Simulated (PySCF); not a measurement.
# 1,3,5-Trioxane (C₃H₆O₃): electronic excitations at several levels of theory

Aim: compute the electronic excitations of 1,3,5-Trioxane (C₃H₆O₃) (`C1OCOCO1`) at several levels, and see how far they spread and what each costs.

Computed with PySCF 2.14.0, with density-fitted response routines of our own, on a single molecule in the gas phase. Atoms are numbered from 0 throughout.

**Measured values to compare with.**

NIST CCCBDB Release 22 (SRD 101), experimental dipoles reports, for the gas: dipole moment 2.08 D.

NIST CCCBDB Release 22 (SRD 101), experimental polarizabilities reports, for the gas: polarisability 7.02 Å³.

The runs below are set against these values where they give the same quantity.

## (1) The starting structure

12 atoms, charge 0, multiplicity 1; geometry from: MMFF94s. The atoms were then displaced at random by about 0.03 Å, so the start is not that level's minimum.

Bonds of the start (Å): C0–O1 1.50, O1–C2 1.46, C2–O3 1.34, O3–C4 1.38, C4–O5 1.42, O5–C0 1.37, C0–H6 1.05, C0–H7 1.16, C2–H8 1.05, C2–H9 1.09, C4–H10 1.04, C4–H11 1.06.

## (2) Relaxing the molecule at PBE0-D3(BJ)/def2-SVP

Job settings and geometry (Å):

```
{"job": {"xc": "PBE0", "basis": "def2-SVP", "d3": "d3bj", "grid": 1, "shake": 0.03, "kind": "geom"}, "charge": 0, "multiplicity": 1}
C      1.338850    -0.057080     0.395780
O      0.384670     0.902520     1.035370
C     -0.858010     1.020360     0.271250
O     -1.320700    -0.225150     0.110770
C     -0.526710    -1.131970    -0.555670
O      0.673190    -1.239890     0.201470
H      2.196670    -0.109600     1.007520
H      1.650060     0.448340    -0.595360
H     -0.615560     1.523300    -0.613940
H     -1.492470     1.662810     0.885430
H     -0.338860    -0.783920    -1.521640
H     -0.975650    -2.092470    -0.569990
```

The run is started by

```sh
$ OMP_NUM_THREADS=1 python probes_run.py task.json out
```

One launch serves the whole session: the jobs run in the order shown.

Standard output:

```text
step   0  E = -342.91596400  max force = 0.076467
step   1  E = -342.93629065  max force = 0.029425
step   2  E = -342.94465716  max force = 0.009336
step   3  E = -342.94563859  max force = 0.004058
step   4  E = -342.94574028  max force = 0.001438
step   5  E = -342.94575745  max force = 0.000497
step   6  E = -342.94575849  max force = 0.000232
optimisation converged
```

Wall time 29 s (1 thread of Arm Neoverse V1, shared host); peak memory 0.47 GiB.

Relaxation path:

| step | energy from step 0 (eV) | largest force component (eV/Å) |
| --- | --- | --- |
| 0 | 0.0000 | 3.9321 |
| 1 | -0.5531 | 1.5131 |
| 2 | -0.7808 | 0.4801 |
| 3 | -0.8075 | 0.2087 |
| 4 | -0.8103 | 0.0739 |
| 5 | -0.8107 | 0.0256 |
| 6 | -0.8107 | 0.0119 |

Close pairs (by a distance rule), those that changed most:

| bond | before (Å) | after (Å) | change (Å) |
| --- | --- | --- | --- |
| C0–O1 | 1.497 | 1.394 | -0.103 |
| C4–H10 | 1.044 | 1.116 | +0.072 |
| O1–C2 | 1.464 | 1.394 | -0.070 |
| C2–H8 | 1.047 | 1.116 | +0.069 |
| C2–O3 | 1.338 | 1.394 | +0.056 |
| C0–H6 | 1.055 | 1.097 | +0.042 |
| C0–H7 | 1.155 | 1.116 | -0.040 |
| C4–H11 | 1.060 | 1.097 | +0.037 |

The final coordinates are the input of the step that follows.

| at the end point | value |
| --- | --- |
| point group (found at 0.08 Å tolerance) | C3v |
| rotational constants (GHz, main isotopes) | 5.361, 5.358, 2.977 |
| dipole moment (D) | 1.91 |

## (3) TDDFT and polarisability: CAM-B3LYP/def2-SVPD

Job settings and geometry (Å):

```
{"job": {"kind": "uv", "xc": "CAM-B3LYP", "basis": "def2-SVPD", "ip": true}, "charge": 0, "multiplicity": 1}
C      0.989032     0.413130     0.782772
O     -0.219000     1.104319     0.859479
C     -1.022550     0.781408    -0.232585
O     -1.243152    -0.592522    -0.317803
C     -0.026806    -1.269799    -0.380274
O      0.786956    -0.963993     0.709509
H      1.560544     0.625450     1.695041
H      1.559447     0.755908    -0.112539
H     -0.540417     1.141853    -1.171818
H     -1.993839     1.273677    -0.097745
H      0.501192    -1.005425    -1.326699
H     -0.235867    -2.346734    -0.356352
```

With the program's defaults for keys left out, this is: TDDFT CAM-B3LYP/def2-SVPD, vertical, gas phase, core orbitals frozen in the response.

Standard output:

```text
coarse grid: 10240 points
cycle   1  E = -342.9721825606  dE =  1.228e+00  |g| = 9.207e-01  |ddm| = 4.703e+00
cycle   2  E = -342.9226085162  dE =  4.957e-02  |g| = 1.089e+00  |ddm| = 1.961e+00
cycle   3  E = -343.1282011999  dE = -2.056e-01  |g| = 5.190e-02  |ddm| = 1.090e+00
cycle   4  E = -343.1286542389  dE = -4.530e-04  |g| = 2.059e-02  |ddm| = 8.239e-02
cycle   5  E = -343.1287478711  dE = -9.363e-05  |g| = 4.557e-03  |ddm| = 3.111e-02
cycle   6  E = -343.1287533933  dE = -5.522e-06  |g| = 4.419e-04  |ddm| = 8.235e-03
final grid: 99480 points
cycle   7  E = -343.2069472041  dE = -3.876e-05  |g| = 3.847e-03  |ddm| = 7.640e-02
cycle   8  E = -343.2069470639  dE =  1.402e-07  |g| = 4.180e-03  |ddm| = 1.058e-02
cycle   9  E = -343.2069501034  dE = -3.039e-06  |g| = 3.066e-04  |ddm| = 4.231e-03
cycle  10  E = -343.2069501201  dE = -1.669e-08  |g| = 1.690e-04  |ddm| = 7.357e-04
cycle  11  E = -343.2069501266  dE = -6.537e-09  |g| = 2.096e-05  |ddm| = 2.621e-04
cycle  12  E = -343.2069501267  dE = -9.436e-11  |g| = 9.474e-06  |ddm| = 3.787e-05
converged SCF energy = -343.2069501267

Static polarisability (au): isotropic 47.230, principal 43.140 49.266 49.283

Singlet excitations
state   eV       nm        f      main configurations
  1   8.0792    153.5   0.04735   H->L 0.89
  2   8.3936    147.7   0.00060   H-1->L 0.58, H->L+1 0.29
  3   8.3947    147.7   0.00061   H-2->L 0.57, H->L+2 0.30
  4   8.7198    142.2   0.16812   H->L+3 0.93
  5   8.8889    139.5   0.02955   H->L+1 0.53, H-1->L 0.27, H-4->L 0.08
  6   8.8919    139.4   0.02945   H->L+2 0.52, H-2->L 0.27, H-3->L 0.08
  7   9.0854    136.5   0.00075   H-1->L+3 0.78
  8   9.0876    136.4   0.00071   H-2->L+3 0.77
  9   9.2095    134.6   0.00429   H->L+4 0.46, H-2->L+3 0.12
 10   9.2102    134.6   0.00446   H->L+5 0.46, H-1->L+3 0.12

Triplet excitations (Tamm-Dancoff, eV): 7.7827 8.2374 8.2386 8.4521
Vertical ionisation energy (delta-SCF) = 10.6678 eV
```

Run time: 1.8 min. Hardware: 1 thread of Arm Neoverse V1, shared host; peak memory 0.83 GiB.

Frontier orbitals and where they lie:

| orbital | eV | atoms |
| --- | --- | --- |
| HOMO−3 | -11.21 | O3 30 %, O5 16 %, C0 12 % |
| HOMO−2 | -10.21 | O3 49 %, O5 25 %, O1 10 % |
| HOMO−1 | -10.21 | O1 46 %, O5 30 %, O3 7 % |
| HOMO | -9.68 | O3 20 %, O5 20 %, O1 19 % |
| LUMO | 1.34 | C2 13 %, C0 13 %, C4 13 % |
| LUMO+1 | 1.98 | O1 15 %, O5 13 %, C4 12 % |
| LUMO+2 | 1.98 | O3 16 %, C0 13 %, O5 12 % |

With each of the 10 states as a Gaussian band of 0.4 eV half-width at 1/e, the curve within the window shown has maxima at 141 nm (ε 9,100) L/(mol cm). Beyond the last state computed it falls off for lack of states. The curve at chosen wavelengths:

(nm, ε (L/mol/cm)): (130, 575), (131, 922), (133, 2090), (134, 2946), (136, 5110), (137, 6281), (138, 7373), (140, 8881), (141, 9137), (143, 8598), (144, 7918), (145, 7089), (147, 5371), (148, 4625), (150, 3502), (151, 3109), (152, 2794), (154, 2289), (155, 2055), (157, 1586), (158, 1352), (159, 1127), (161, 730), (162, 567), (164, 320), (165, 232)

Ground-state properties from the same run:

| property | computed | measured |
| --- | --- | --- |
| dipole moment (D) | 2.10 | 2.08 |
| polarisability (Å³) | 7.00 | 7.02 |
| HOMO–LUMO gap (eV) | 11.03 | – |
| −ε(HOMO) (eV) | 9.68 | – |

Measured: gas; NIST CCCBDB Release 22 (SRD 101), experimental dipoles; gas; NIST CCCBDB Release 22 (SRD 101), experimental polarizabilities.

## (4) TDDFT and polarisability: wB97X-D/def2-SVPD

The job, as its differences from that of step 3:

```diff
@@ -1,2 +1,2 @@
-{"job": {"kind": "uv", "xc": "CAM-B3LYP", "basis": "def2-SVPD", "ip": true}, "charge": 0, "multiplicity": 1}
+{"job": {"kind": "uv", "xc": "wB97X-D", "basis": "def2-SVPD", "ip": true}, "charge": 0, "multiplicity": 1}
 C      0.989032     0.413130     0.782772
```

Level: TDDFT wB97X-D/def2-SVPD, vertical, gas phase, core orbitals frozen in the response.

Standard output:

```text
coarse grid: 10240 points
cycle   1  E = -343.0015845089  dE =  1.256e+00  |g| = 9.271e-01  |ddm| = 4.450e+00
cycle   2  E = -342.9937038559  dE =  7.881e-03  |g| = 9.934e-01  |ddm| = 1.859e+00
cycle   3  E = -343.1630905544  dE = -1.694e-01  |g| = 4.850e-02  |ddm| = 1.019e+00
cycle   4  E = -343.1635487296  dE = -4.582e-04  |g| = 1.965e-02  |ddm| = 9.224e-02
cycle   5  E = -343.1636380380  dE = -8.931e-05  |g| = 3.853e-03  |ddm| = 3.241e-02
cycle   6  E = -343.1636424881  dE = -4.450e-06  |g| = 4.797e-04  |ddm| = 9.035e-03
final grid: 99480 points
cycle   7  E = -343.2296173302  dE = -9.487e-05  |g| = 2.563e-03  |ddm| = 9.789e-02
cycle   8  E = -343.2296195651  dE = -2.235e-06  |g| = 1.059e-03  |ddm| = 1.287e-02
cycle   9  E = -343.2296197251  dE = -1.600e-07  |g| = 8.394e-04  |ddm| = 2.568e-03
cycle  10  E = -343.2296198611  dE = -1.361e-07  |g| = 1.386e-04  |ddm| = 9.772e-04
cycle  11  E = -343.2296198656  dE = -4.412e-09  |g| = 3.589e-05  |ddm| = 2.042e-04
cycle  12  E = -343.2296198661  dE = -5.690e-10  |g| = 8.378e-06  |ddm| = 9.695e-05
converged SCF energy = -343.2296198661

Static polarisability (au): isotropic 47.028, principal 43.019 49.018 49.046

Singlet excitations
state   eV       nm        f      main configurations
  1   8.2906    149.5   0.06801   H->L 0.88
  2   8.6430    143.5   0.00043   H-1->L 0.55, H->L+1 0.30
  3   8.6441    143.4   0.00045   H-2->L 0.55, H->L+2 0.30
  4   8.9613    138.4   0.16970   H->L+3 0.92
  5   9.1682    135.2   0.03548   H->L+1 0.48, H-1->L 0.27, H-4->L 0.09
  6   9.1711    135.2   0.03538   H->L+2 0.47, H-2->L 0.28, H-3->L 0.09
  7   9.3679    132.4   0.00009   H-1->L+3 0.62, H->L+5 0.12
  8   9.3692    132.3   0.00008   H-2->L+3 0.60, H->L+4 0.13
  9   9.4725    130.9   0.00684   H->L+5 0.22, H-1->L+3 0.19, H->L+4 0.18
 10   9.4730    130.9   0.00675   H->L+4 0.21, H-2->L+3 0.20, H->L+5 0.19

Triplet excitations (Tamm-Dancoff, eV): 8.1411 8.5434 8.5443 8.8094
Vertical ionisation energy (delta-SCF) = 10.5448 eV
```

Run time: 94 s. Hardware: 1 thread of Arm Neoverse V1, shared host; peak memory 0.81 GiB.

This run: HOMO -10.13 eV, LUMO 2.36 eV; lowest singlet 8.29 eV.

## (5) Ultraviolet spectrum: LC-wPBE/def2-SVPD

The job, as its differences from that of step 4:

```diff
@@ -1,2 +1,2 @@
-{"job": {"kind": "uv", "xc": "wB97X-D", "basis": "def2-SVPD", "ip": true}, "charge": 0, "multiplicity": 1}
+{"job": {"kind": "uv", "xc": "LC-wPBE", "basis": "def2-SVPD", "ip": true}, "charge": 0, "multiplicity": 1}
 C      0.989032     0.413130     0.782772
```

Method: TDDFT LC-wPBE/def2-SVPD, vertical, gas phase, core orbitals frozen in the response.

Standard output:

```text
coarse grid: 10240 points
cycle   1  E = -342.8884080053  dE =  1.376e+00  |g| = 9.656e-01  |ddm| = 4.383e+00
cycle   2  E = -342.9152354654  dE = -2.683e-02  |g| = 9.474e-01  |ddm| = 1.871e+00
cycle   3  E = -343.0673681205  dE = -1.521e-01  |g| = 5.407e-02  |ddm| = 1.002e+00
cycle   4  E = -343.0680211159  dE = -6.530e-04  |g| = 2.198e-02  |ddm| = 9.814e-02
cycle   5  E = -343.0681455237  dE = -1.244e-04  |g| = 3.967e-03  |ddm| = 3.672e-02
cycle   6  E = -343.0681510687  dE = -5.545e-06  |g| = 5.410e-04  |ddm| = 9.437e-03
final grid: 99480 points
cycle   7  E = -343.1463484151  dE = -3.847e-05  |g| = 5.930e-03  |ddm| = 9.192e-02
cycle   8  E = -343.1463500160  dE = -1.601e-06  |g| = 5.736e-03  |ddm| = 1.863e-02
cycle   9  E = -343.1463555393  dE = -5.523e-06  |g| = 3.468e-04  |ddm| = 5.591e-03
cycle  10  E = -343.1463555824  dE = -4.310e-08  |g| = 1.842e-04  |ddm| = 1.992e-03
cycle  11  E = -343.1463555921  dE = -9.715e-09  |g| = 2.541e-05  |ddm| = 5.691e-04
cycle  12  E = -343.1463555925  dE = -3.821e-10  |g| = 1.331e-05  |ddm| = 1.099e-04
converged SCF energy = -343.1463555925

Static polarisability (au): isotropic 46.167, principal 42.082 48.201 48.217

Singlet excitations
state   eV       nm        f      main configurations
  1   8.6374    143.5   0.04761   H->L 0.78
  2   8.9260    138.9   0.00049   H-1->L 0.38, H->L+1 0.27
  3   8.9263    138.9   0.00050   H-2->L 0.38, H->L+2 0.27
  4   9.2850    133.5   0.18229   H->L+3 0.86
  5   9.5713    129.5   0.02787   H->L+1 0.33, H-1->L 0.16, H-4->L 0.13
  6   9.5746    129.5   0.02776   H->L+2 0.33, H-2->L 0.16, H-3->L 0.13
  7   9.7094    127.7   0.00436   H-1->L+3 0.53, H-1->L 0.16, H->L+5 0.09
  8   9.7105    127.7   0.00468   H-2->L+3 0.52, H-2->L 0.16, H->L+4 0.10
  9   9.8077    126.4   0.01286   H->L+4 0.40, H-2->L+3 0.15
 10   9.8081    126.4   0.01347   H->L+5 0.41, H-1->L+3 0.14

Triplet excitations (Tamm-Dancoff, eV): 8.2330 8.6754 8.6758 8.8949
Vertical ionisation energy (delta-SCF) = 10.8509 eV
```

It took 2.7 min on 1 thread of Arm Neoverse V1, shared host; peak memory 0.74 GiB.

Key values: HOMO -10.97 eV, LUMO 2.38 eV; lowest singlet 8.64 eV.

(Continued in part 2 of 2.)
